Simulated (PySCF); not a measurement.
**P2H4 (diphosphine): levels of theory compared**

Wanted: a comparison of 6 runs (M06-2X/STO-6G, PBE0/STO-6G, UMP2/STO-6G, BCCD(T)/STO-6G, CISD/STO-6G, FCI/STO-6G) of P2H4 (diphosphine). Input form: a Python script.

The results are computed with PySCF 2.14.0.

2 further runs of the same task are left out: 2 set aside as unsound or not needed.

### Step 1. The structure to begin with

The species is P2H4 (6 atoms), meant as a singlet with charge 0. SMILES: `PP`. The P1–H3 distance was set to 1.706 Å, away from the relaxed value.

Bond lengths: P1–P2 2.227 Å, P1–H4 1.422 Å, P2–H5 1.422 Å, P2–H6 1.422 Å. Angles: P1–P2–H5 93.6°, P1–P2–H6 93.6°, P2–P1–H4 93.6°, H5–P2–H6 92.0°. A long bond or contact: P1–H3 1.706 Å.

### Step 2. A single-point energy at M06-2X/STO-6G (run 1)

File input.xyz:

```xyz
6

P      0.537516    -0.954242    -0.287755
P     -0.192784     1.143658    -0.127355
H     -0.497000    -1.521600     0.945000
H     -0.399684    -1.298342    -1.300355
H      0.675216     1.619158    -1.148355
H      0.738816     1.484158     0.891545
```

File run.py:

```python
from pyscf import gto, dft

mol = gto.Mole()
mol.atom = 'input.xyz'
mol.spin = 0
mol.basis = 'sto-6g'
mol.verbose = 3
mol.charge = 0
mol.max_memory = 1860
mol.build()

mf = dft.RKS(mol, xc='m06-2x')
mf.conv_tol = 1e-10
mf.grids.level = 5
mf.kernel()
if not mf.converged:
    mf = mf.newton().run(mf.mo_coeff, mf.mo_occ)

energy = mf.e_tot
print(f'total energy: {energy:.8f} hartree')
```

Run with:

```
$ OMP_NUM_THREADS=1 python run.py
```

The program printed:

```text
converged SCF energy = -682.5349868168
total energy: -682.53498682 hartree
```

Run time: 5.7 s. Hardware: 1 thread of Intel Xeon Platinum 8375C at 2.90GHz (Ice Lake), shared host; peak memory 0.21 GiB.

### Step 3. A single-point energy at PBE0/STO-6G (run 2)

File calc.py:

```python
from pyscf import gto, dft

mol = gto.Mole()
mol.atom = '''
P      0.537516    -0.954242    -0.287755
P     -0.192784     1.143658    -0.127355
H     -0.497000    -1.521600     0.945000
H     -0.399684    -1.298342    -1.300355
H      0.675216     1.619158    -1.148355
H      0.738816     1.484158     0.891545
'''
mol.basis = 'sto-6g'
mol.max_memory = 1860
mol.verbose = 4
mol.build()

mf = dft.RKS(mol)
mf.xc = 'pbe0'
mf.grids.level = 5
mf.conv_tol = 1e-10
mf.kernel()
if not mf.converged:
    mf = mf.newton().run(mf.mo_coeff, mf.mo_occ)

e_final = mf.e_tot
print(f'total energy: {e_final:.8f} hartree')
```

Run with:

```
$ OMP_NUM_THREADS=1 python calc.py
```

The program printed:

```text
PySCF version 2.14.0

[INPUT] num. atoms = 6
[INPUT] num. electrons = 34
[INPUT] charge = 0
[INPUT] spin (= nelec alpha-beta = 2S) = 0
[INPUT] symmetry False subgroup None
[INPUT] Mole.unit = angstrom
[INPUT] Symbol           X                Y                Z      unit          X                Y                Z       unit  Magmom
[INPUT]  1 P      0.537516000000  -0.954242000000  -0.287755000000 AA    1.015758027572  -1.803256036557  -0.543778140974 Bohr   0.0
[INPUT]  2 P     -0.192784000000   1.143658000000  -0.127355000000 AA   -0.364308961198   2.161200400168  -0.240666070594 Bohr   0.0
[INPUT]  3 H     -0.497000000000  -1.521600000000   0.945000000000 AA   -0.939193883909  -2.875407271138   1.785791187714 Bohr   0.0
[INPUT]  4 H     -0.399684000000  -1.298342000000  -1.300355000000 AA   -0.755293296371  -2.453510796020  -2.457314814709 Bohr   0.0
[INPUT]  5 H      0.675216000000   1.619158000000  -1.148355000000 AA    1.275973314924   3.059765172399  -2.170076443775 Bohr   0.0
[INPUT]  6 H      0.738816000000   1.484158000000   0.891545000000 AA    1.396159896447   2.804652145582   1.684775877725 Bohr   0.0

nuclear repulsion = 87.4734242576093
number of shells = 14
number of NR pGTOs = 132
number of NR cGTOs = 22
basis = sto-6g
ecp = {}

******** <class 'pyscf.dft.rks.RKS'> ********
method = RKS
initial guess = minao
damping factor = 0
level_shift factor = 0
DIIS = <class 'pyscf.scf.diis.CDIIS'>
diis_start_cycle = 1
diis_space = 8
diis_damp = 0
SCF conv_tol = 1e-10
SCF conv_tol_grad = None
SCF max_cycles = 50
direct_scf = True
direct_scf_tol = 1e-13
XC library pyscf.dft.libxc version 7.0.0
    S. Lehtola, C. Steigemann, M. J.T. Oliveira, and M. A.L. Marques.,  SoftwareX 7, 1–5 (2018)
XC functionals = pbe0
radial grids:
    Treutler-Ahlrichs [JCP 102, 346 (1995); DOI:10.1063/1.469408] (M4) radial grids

becke partition: Becke, JCP 88, 2547 (1988); DOI:10.1063/1.454033
pruning grids: <function nwchem_prune>
grids dens level: 5
symmetrized grids: False
atomic radii adjust function: <function treutler_atomic_radii_adjust>
small_rho_cutoff = 0
Set gradient conv threshold to 1e-05
Initial guess from minao.
tot grids = 181336
init E= -681.910723739951
  HOMO = -0.226265555607454  LUMO = 0.0632487527116732  gap/eV = 7.87809
cycle= 1 E= -682.362330087658  delta_E= -0.452  |g|= 0.0735  |ddm|=  2.7
  HOMO = -0.128267292146133  LUMO = 0.175428271618412  gap/eV = 8.26398
cycle= 2 E= -682.36488018488  delta_E= -0.00255  |g|= 0.0378  |ddm|= 0.247
  HOMO = -0.138911070039341  LUMO = 0.172874269882194  gap/eV = 8.48411
cycle= 3 E= -682.365521407675  delta_E= -0.000641  |g|= 0.00661  |ddm|= 0.0846
  HOMO = -0.137709449157616  LUMO = 0.173193774661407  gap/eV = 8.46011
cycle= 4 E= -682.365543064944  delta_E= -2.17e-05  |g|= 0.00113  |ddm|= 0.0161
  HOMO = -0.137775686819496  LUMO = 0.173423981733904  gap/eV = 8.46817
cycle= 5 E= -682.365543823071  delta_E= -7.58e-07  |g|= 0.000351  |ddm|= 0.00324
  HOMO = -0.137764991651231  LUMO = 0.173454911682277  gap/eV = 8.46872
cycle= 6 E= -682.365543877582  delta_E= -5.45e-08  |g|= 8.71e-05  |ddm|= 0.000773
  HOMO = -0.137766624920198  LUMO = 0.173436814816257  gap/eV = 8.46828
cycle= 7 E= -682.365543881158  delta_E= -3.58e-09  |g|= 5.69e-06  |ddm|= 0.000188
  HOMO = -0.137766310507924  LUMO = 0.173436600454352  gap/eV = 8.46826
cycle= 8 E= -682.365543881178  delta_E= -1.98e-11  |g|= 9.85e-07  |ddm|= 1.77e-05
  HOMO = -0.137766355189912  LUMO = 0.173436979617683  gap/eV = 8.46827
Extra cycle  E= -682.36554388118  delta_E= -1.59e-12  |g|= 3.99e-07  |ddm|= 4.27e-06
converged SCF energy = -682.36554388118
total energy: -682.36554388 hartree
```

Run time: 4.2 s. Hardware: 1 thread of Intel Xeon Platinum 8375C at 2.90GHz (Ice Lake), shared host; peak memory 0.21 GiB.

Runs 3 to 5 aren't shown in full; the table further down has their settings and results.

### Step 4. A single-point energy at FCI/STO-6G (run 6)

File run.py:

```python
from pyscf import gto, mcscf
from pyscf import fci

mol = gto.M(
    atom='''
P      1.015758    -1.803256    -0.543778
P     -0.364309     2.161200    -0.240666
H     -0.939194    -2.875407     1.785791
H     -0.755293    -2.453511    -2.457315
H      1.275973     3.059765    -2.170076
H      1.396160     2.804652     1.684776
''',
    max_memory=1860,
    verbose=4,
    unit='bohr',
    basis='sto-6g',
    charge=0,
)

mf = mol.RHF()
mf.conv_tol = 1e-10
mf.kernel()
if not mf.converged:
    mf = mf.newton().run(mf.mo_coeff, mf.mo_occ)

cas = mcscf.CASCI(mf, mf.mo_coeff.shape[-1] - 10, (mol.nelec[0] - 10, mol.nelec[1] - 10))  # full CI above the frozen core
cas.fcisolver = fci.direct_spin0.FCI(mol)  # even spin states alone
cas.kernel()
print('<S^2> = %.4f' % cas.fcisolver.spin_square(cas.ci, cas.ncas, cas.nelecas)[0])
energy = cas.e_tot
print(f'total energy: {energy:.8f} hartree')
```

Run with:

```
$ OMP_NUM_THREADS=1 python run.py
```

The program printed:

```text
PySCF version 2.14.0

[INPUT] num. atoms = 6
[INPUT] num. electrons = 34
[INPUT] charge = 0
[INPUT] spin (= nelec alpha-beta = 2S) = 0
[INPUT] symmetry False subgroup None
[INPUT] Mole.unit = bohr
[INPUT] Symbol           X                Y                Z      unit          X                Y                Z       unit  Magmom
[INPUT]  1 P      0.537515985410  -0.954241980655  -0.287754925400 AA    1.015758000000  -1.803256000000  -0.543778000000 Bohr   0.0
[INPUT]  2 P     -0.192784020533   1.143657788240  -0.127354962643 AA   -0.364309000000   2.161200000000  -0.240666000000 Bohr   0.0
[INPUT]  3 H     -0.497000061433  -1.521599856520   0.944999900666 AA   -0.939194000000  -2.875407000000   1.785791000000 Bohr   0.0
[INPUT]  4 H     -0.399683843167  -1.298342107942  -1.300355098052 AA   -0.755293000000  -2.453511000000  -2.457315000000 Bohr   0.0
[INPUT]  5 H      0.675215833349   1.619157908771  -1.148354765164 AA    1.275973000000   3.059765000000  -2.170076000000 Bohr   0.0
[INPUT]  6 H      0.738816054798   1.484157922961   0.891545064705 AA    1.396160000000   2.804652000000   1.684776000000 Bohr   0.0

nuclear repulsion = 87.4734307899926
number of shells = 14
number of NR pGTOs = 132
number of NR cGTOs = 22
basis = sto-6g
ecp = {}

******** <class 'pyscf.scf.hf.RHF'> ********
method = RHF
initial guess = minao
damping factor = 0
level_shift factor = 0
DIIS = <class 'pyscf.scf.diis.CDIIS'>
diis_start_cycle = 1
diis_space = 8
diis_damp = 0
SCF conv_tol = 1e-10
SCF conv_tol_grad = None
SCF max_cycles = 50
direct_scf = True
direct_scf_tol = 1e-13
Set gradient conv threshold to 1e-05
Initial guess from minao.
init E= -680.698243004746
  HOMO = -0.199023774990266  LUMO = 0.189384524513816  gap/eV = 10.56913
cycle= 1 E= -681.343629565064  delta_E= -0.645  |g|= 0.119  |ddm|= 2.69
  HOMO = -0.222150394396569  LUMO = 0.347310307052565  gap/eV = 15.49581
cycle= 2 E= -681.351272995672  delta_E= -0.00764  |g|= 0.0237  |ddm|= 0.236
  HOMO = -0.241369768255215  LUMO = 0.338524550971754  gap/eV = 15.77973
cycle= 3 E= -681.351728163733  delta_E= -0.000455  |g|= 0.00772  |ddm|= 0.07
  HOMO = -0.241253842655268  LUMO = 0.340252246492426  gap/eV = 15.82359
cycle= 4 E= -681.351789854339  delta_E= -6.17e-05  |g|= 0.00108  |ddm|= 0.034
  HOMO = -0.241357963145844  LUMO = 0.340456433349028  gap/eV = 15.83198
cycle= 5 E= -681.351791149325  delta_E= -1.29e-06  |g|= 0.000189  |ddm|= 0.00495
  HOMO = -0.241385849153588  LUMO = 0.340482236668449  gap/eV = 15.83344
cycle= 6 E= -681.351791188537  delta_E= -3.92e-08  |g|= 5.02e-05  |ddm|= 0.000747
  HOMO = -0.241392372131842  LUMO = 0.340475148835004  gap/eV = 15.83342
cycle= 7 E= -681.351791190966  delta_E= -2.43e-09  |g|= 1.27e-05  |ddm|= 0.000177
  HOMO = -0.241390625036472  LUMO = 0.340477668911841  gap/eV = 15.83344
cycle= 8 E= -681.351791191143  delta_E= -1.76e-10  |g|= 1e-06  |ddm|= 5.73e-05
  HOMO = -0.241390670808488  LUMO = 0.34047783158261  gap/eV = 15.83345
cycle= 9 E= -681.351791191142  delta_E= 5.68e-13  |g|= 1.84e-07  |ddm|= 3.81e-06
  HOMO = -0.241390644902358  LUMO = 0.340477820400582  gap/eV = 15.83345
Extra cycle  E= -681.351791191143  delta_E= -4.55e-13  |g|= 7.05e-08  |ddm|= 4.92e-07
converged SCF energy = -681.351791191143

******** <class 'pyscf.mcscf.casci.CASCI'> ********
CAS (7e+7e, 12o), ncore = 10, nvir = 0
natorb = False
canonicalization = True
sorting_mo_energy = False
******** <class 'pyscf.fci.direct_spin0.FCISolver'> ********
max. cycles = 100
conv_tol = 1e-10
davidson only = False
linear dependence = 1e-14
level shift = 0.001
max iter space = 12
nroots = 1
pspace_size = 400
spin = None
Density matrix diagonal elements [1.99013001 1.98418344 1.96445816 1.95726148 1.96589421 1.94508009
 1.95994552 0.06922387 0.06056174 0.03883888 0.03425813 0.03016446]
CASCI converged
CASCI E = -681.478683025933  E(CI) = -32.8008203078715  S^2 = 0.0000000
<S^2> = 0.0000
total energy: -681.47868303 hartree
```

Wall time 5.4 s (1 thread of Intel Xeon Platinum 8375C at 2.90GHz (Ice Lake), shared host); peak memory 0.26 GiB.

### Step 5. The series

```tsv
run	level	integration grid	frozen core orbitals	energy (Eh)	dipole moment (D) of the reference	HOMO energy (eV)	LUMO energy (eV)	wall time
1	M06-2X/STO-6G	5	–	-682.534987	0.33	-4.86	5.68	5.7 s
2	PBE0/STO-6G	5	–	-682.365544	0.34	-3.75	4.72	4.2 s
3	UMP2/STO-6G	–	10	-681.437403	0.36	-6.57	9.26	1.1 s
4	BCCD(T)/STO-6G	–	10	-681.478446	–	–	–	1.2 s
5	CISD/STO-6G	–	10	-681.468483	0.36	-6.57	9.26	1.1 s
6	FCI/STO-6G	–	10	-681.478683	0.36	-6.57	9.26	5.4 s
```

### Step 6. What came out

| quantity | value |
| --- | --- |
| run 6: total energy | -681.47868 Eh |
| run 6: dipole moment (Hartree–Fock density) | 0.36 D |
| run 6: HOMO energy (Hartree–Fock orbitals) | -6.57 eV |
| run 6: LUMO energy (Hartree–Fock orbitals) | 9.26 eV |
| run 6: HOMO–LUMO gap (Hartree–Fock orbitals) | 15.83 eV |
| run 6: correlation energy (10 core orbitals frozen) | -126.9 mEh |

Against full CI in this basis: UMP2 +41.3 mEh; BCCD(T) +0.2 mEh; CISD +10.2 mEh. Totals of different functionals can't be ranked against each other. In runs 1, 2, 3, 4, 5, 6 the basis is minimal, so the values are rough. All runs together took 19 s, the longest 5.7 s.
